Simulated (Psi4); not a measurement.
# C2H4F2 (SMILES CC(F)F) at HF/3-21G

Aim: the energy change on altering one bond length of C2H4F2 at HF/3-21G, from 2 runs. 

Program for the calculation: Psi4 1.11.

**Experimental background.**

From NIST CCCBDB, for the gas: dipole moment 2.27 D.

The runs below are set against these values where they give the same quantity.

### 1 The system as given

C2H4F2: 8 atoms, total charge 0, spin state singlet. As SMILES, `CC(F)F`. Geometry: relaxed at PBE0-D4/def2-TZVP.

Bond lengths: C1–C2 1.497 Å, C2–F3 1.361 Å, C2–F4 1.361 Å, C1–H5 1.091 Å, C1–H6 1.091 Å, C1–H7 1.090 Å, C2–H8 1.095 Å. Some angles: C1–C2–F3 110.3°, C1–C2–F4 110.3°, F3–C2–F4 107.0°, C1–C2–H8 114.0°, F3–C2–H8 107.5°, F4–C2–H8 107.5°, C2–C1–H5 109.4°, C2–C1–H6 109.9°, C2–C1–H7 109.9°, H5–C1–H6 109.3°.

### 2 Energy and gradient at HF/3-21G

c2h4f2.json reads:

```json
{
  "schema_name": "qcschema_input",
  "schema_version": 1,
  "molecule": {
    "schema_name": "qcschema_molecule",
    "schema_version": 2,
    "symbols": ["C", "C", "F", "F", "H", "H", "H", "H"],
    "geometry": [0.0062361, 1.46945103, 0.04403062, -0.09826576, -1.3572013, -0.01549575, 1.74894153, -2.34968546, 1.47228562, 0.31785193, -2.21494799, -2.40354266, 1.85457722, 2.10118648, -0.61491688, -0.29706495, 2.14068175, 1.96871668, -1.45697884, 2.24990792, -1.1791891, -1.90125345, -2.14748477, 0.62266476],
    "molecular_charge": 0,
    "molecular_multiplicity": 1,
    "fix_symmetry": "c1",
    "fix_com": true,
    "fix_orientation": true
  },
  "driver": "gradient",
  "model": {
    "method": "scf",
    "basis": "3-21G"
  },
  "keywords": {
    "puream": true,
    "e_convergence": 1e-09,
    "d_convergence": 1e-08,
    "scf_type": "pk",
    "scf_properties": ["MULLIKEN_CHARGES", "WIBERG_LOWDIN_INDICES", "LOWDIN_CHARGES"]
  }
}
```

On the command line:

```
$ psi4 --qcschema c2h4f2.json -n 1 --memory 1600MB
```

stdout:

```text
[...]
  Running in c1 symmetry.
[...]
  Nuclear repulsion =  132.710582025811732
[...]
  Multiplicity = 1
[...]
  Nalpha       = 17
  Nbeta        = 17
[...]
    Number of basis functions: 44
[...]
   @RHF iter   1:  -275.36861898167797   -6.81328e-01   8.73295e-03 ADIIS/DIIS
[...]
   @RHF iter  10:  -275.44236122809019   -8.24230e-12   9.15931e-09 DIIS
[...]
  @RHF Final Energy:  -275.44236122809019
   => Energetics <=
    Nuclear Repulsion Energy =            132.7105820258117319
    One-Electron Energy =                -644.9626513429269608
    Two-Electron Energy =                 236.8097080890250368
    Total Energy =                       -275.4423612280901921
[...]
 Multipole Moments:
 ------------------------------------------------------------------------------------
     Multipole            Electronic (a.u.)      Nuclear  (a.u.)        Total (a.u.)
 ------------------------------------------------------------------------------------
 L = 1.  Multiply by 2.5417464519 to convert [e a0] to [Debye]
 Dipole X            :        -16.9203828           16.2482432           -0.6721397
 Dipole Y            :         36.7781285          -36.0639113            0.7142172
 Dipole Z            :          7.6860071           -7.4128287            0.2731784
 Magnitude           :                                                    1.0180886
[...]
  Mulliken Charges: (a.u.)
   Center  Symbol    Alpha    Beta     Spin     Total
       1     C     3.34688  3.34688  0.00000 -0.69376
       2     C     2.69811  2.69811  0.00000  0.60378
       3     F     4.70474  4.70474  0.00000 -0.40949
       4     F     4.70475  4.70475  0.00000 -0.40951
       5     H     0.37494  0.37494  0.00000  0.25012
       6     H     0.38535  0.38535  0.00000  0.22931
       7     H     0.38531  0.38531  0.00000  0.22937
       8     H     0.39991  0.39991  0.00000  0.20017
   Total alpha = 17.00000, Total beta = 17.00000, Total charge = -0.00000
[...]
  -Total Gradient:
     Atom            X                  Y                   Z
    ------   -----------------  -----------------  -----------------
       1        0.002366065748    -0.008711852580    -0.001242155593
       2        0.025017007474     0.005127469482    -0.008978579092
       3       -0.013067883512     0.003782835500    -0.011301725620
       4       -0.002510957435     0.002773069707     0.017218451305
       5        0.006177892355     0.002122110988    -0.002188695388
       6       -0.001842672347     0.001992437419     0.006612923727
       7       -0.005615106375     0.002338903955    -0.003675193181
       8       -0.010524345908    -0.009424974471     0.003554973841
[...]
```

The result, in JSON:

```text
{
 "driver": "gradient",
 "model": {
  "method": "scf",
  "basis": "3-21G"
 },
 "success": true,
 "return_result": [0.0023660657482067506, -0.008711852579720875, -0.0012421555926115987, 0.025017007474336946, 0.005127469481665037, -0.008978579091879327, -0.013067883511802852, 0.003782835500489967, -0.011301725619748237, -0.002510957434936109, 0.0027730697073885674, 0.017218451304994165, 0.006177892354985948, 0.0021221109882724465, -0.0021886953884143467, -0.0018426723466560824, 0.001992437418979351, 0.006612923727163322, -0.005615106375468776, 0.002338903954696131, -0.003675193181485792, -0.010524345908173915, -0.009424974471454184, 0.003554973841108311],
 "properties": {
  "calcinfo_nbasis": 44,
  "calcinfo_nmo": 44,
  "calcinfo_nalpha": 17,
  "calcinfo_nbeta": 17,
  "calcinfo_natom": 8,
  "nuclear_repulsion_energy": 132.71058202581173,
  "return_energy": -275.4423612280902,
  "return_gradient": [0.0023660657482067506, -0.008711852579720875, -0.0012421555926115987, 0.025017007474336946, 0.005127469481665037, -0.008978579091879327, -0.013067883511802852, 0.003782835500489967, -0.011301725619748237, -0.002510957434936109, 0.0027730697073885674, 0.017218451304994165, 0.006177892354985948, 0.0021221109882724465, -0.0021886953884143467, -0.0018426723466560824, 0.001992437418979351, 0.006612923727163322, -0.005615106375468776, 0.002338903954696131, -0.003675193181485792, -0.010524345908173915, -0.009424974471454184, 0.003554973841108311],
  "scf_one_electron_energy": -644.962651342927,
  "scf_two_electron_energy": 236.80970808902504,
  "scf_dipole_moment": [-0.6721396896615808, 0.7142172353842398, 0.2731784214495967],
  "scf_total_energy": -275.4423612280902,
  "scf_total_gradient": [0.0023660657482067506, -0.008711852579720875, -0.0012421555926115987, 0.025017007474336946, 0.005127469481665037, -0.008978579091879327, -0.013067883511802852, 0.003782835500489967, -0.011301725619748237, -0.002510957434936109, 0.0027730697073885674, 0.017218451304994165, 0.006177892354985948, 0.0021221109882724465, -0.0021886953884143467, -0.0018426723466560824, 0.001992437418979351, 0.006612923727163322, -0.005615106375468776, 0.002338903954696131, -0.003675193181485792, -0.010524345908173915, -0.009424974471454184, 0.003554973841108311],
  "scf_iterations": 10
 }
}
```

Wall time 1.6 s (1 thread of Intel Xeon Platinum 8488C (Sapphire Rapids), shared host); peak memory 0.19 GiB.

### 3 The distorted shape at the same level

calc.dat reads:

```
memory 1.6 GB

molecule {
  0 1
  C      0.480309     0.986682    -0.145536
  C      0.425009    -0.509118    -0.177036
  F      1.402509    -1.034318     0.610264
  F      0.645209    -0.963018    -1.440736
  H      1.458409     1.320982    -0.494236
  H      0.319809     1.341882     0.872964
  H     -0.293991     1.399682    -0.792836
  H     -1.006100    -1.136400     0.329500
  symmetry c1
  no_reorient
  no_com
}

set basis 3-21G
set puream true
set e_convergence 1e-09
set d_convergence 1e-08
set scf_type pk

energy_value, wavefunction = gradient("scf", return_wfn=True)
oeprop(wavefunction, "QUADRUPOLE", "DIPOLE", "MULLIKEN_CHARGES")
```

On the command line:

```
$ psi4 -i calc.dat -o calc.out -n 1
```

calc.out, cut to the lines that bear on the results:

```text
[...]
  Running in c1 symmetry.
[...]
  Nuclear repulsion =  130.551355021501649
[...]
  Multiplicity = 1
[...]
  Nalpha       = 17
  Nbeta        = 17
[...]
    Number of basis functions: 44
[...]
   @RHF iter   1:  -275.27360704752431   -8.54598e-01   9.14721e-03 ADIIS/DIIS
[...]
   @RHF iter  11:  -275.35670974250394   -9.09495e-13   2.39205e-09 DIIS
[...]
  @RHF Final Energy:  -275.35670974250394
   => Energetics <=
    Nuclear Repulsion Energy =            130.5513550215016494
    One-Electron Energy =                -640.2989872773839579
    Two-Electron Energy =                 234.3909225133783423
    Total Energy =                       -275.3567097425039947
[...]
  -Total Gradient:
     Atom            X                  Y                   Z
    ------   -----------------  -----------------  -----------------
       1        0.013214793141    -0.008393054235    -0.005234668453
       2        0.067216339747     0.034342323226    -0.023543782268
       3        0.003793379329     0.002640090687    -0.004293737751
       4        0.005731164006     0.002441206078     0.000891424243
       5        0.004734407082     0.004136869451    -0.001587399956
       6       -0.001907392809     0.002591986186     0.007439548793
       7       -0.006185300727     0.002986963521    -0.004223356588
       8       -0.086597389771    -0.040746384915     0.030551971979
[...]
 Multipole Moments:
 ------------------------------------------------------------------------------------
     Multipole            Electronic (a.u.)      Nuclear  (a.u.)        Total (a.u.)
 ------------------------------------------------------------------------------------
 L = 1.  Multiply by 2.5417464519 to convert [e a0] to [Debye]
 Dipole X            :        -46.4090263           45.9949834           -0.4140430
 Dipole Y            :         23.8851092          -23.0253566            0.8597526
 Dipole Z            :         18.1245486          -17.9416041            0.1829445
 Magnitude           :                                                    0.9716351
 L = 2.  Multiply by 1.3450342976 to convert [e a0^2] to [Debye ang]
 Quadrupole XX       :       -115.5039166           97.2965688          -18.2073479
 Quadrupole XY       :         51.9506989          -50.0491252            1.9015737
[...]
  Mulliken Charges: (a.u.)
   Center  Symbol    Alpha    Beta     Spin     Total
[...]
```

Wall time 1.6 s (1 thread of Intel Xeon Platinum 8488C (Sapphire Rapids), shared host); peak memory 0.18 GiB.

### 4 Results

Level: HF/3-21G.

| quantity | value |
| --- | --- |
| first shape: total energy | -275.44236 Eh |
| first shape: dipole moment | 2.59 D |
| first shape: HOMO energy | -13.70 eV |
| first shape: LUMO energy | 7.43 eV |
| first shape: HOMO–LUMO gap | 21.13 eV |
| first shape: largest force on an atom | 1.392 eV/Å |
| distorted shape: total energy | -275.35671 Eh |
| distorted shape: dipole moment | 2.47 D |
| distorted shape: HOMO energy | -11.77 eV |
| distorted shape: LUMO energy | 3.91 eV |
| distorted shape: HOMO–LUMO gap | 15.67 eV |
| distorted shape: largest force on an atom | 5.166 eV/Å |
| energy change with the C2–H8 bond stretched from 1.095 to 1.643 Å | 2.331 eV |

What this shows: With the C2–H8 bond stretched from 1.095 to 1.643 Å the energy rises by 2.33 eV (54 kcal/mol). The first shape isn't relaxed at this level, so the change isn't measured from a minimum. The largest force (first shape) is 1.39 eV/Å: the shape isn't a stationary point for this species at this level. Experiment gives 2.27 D for the dipole moment (NIST CCCBDB), so the computed value is 0.32 D (14 %) too high. Mulliken charges (distorted shape) run from -0.69 on C1 to +0.71 on C2; they depend strongly on the basis.
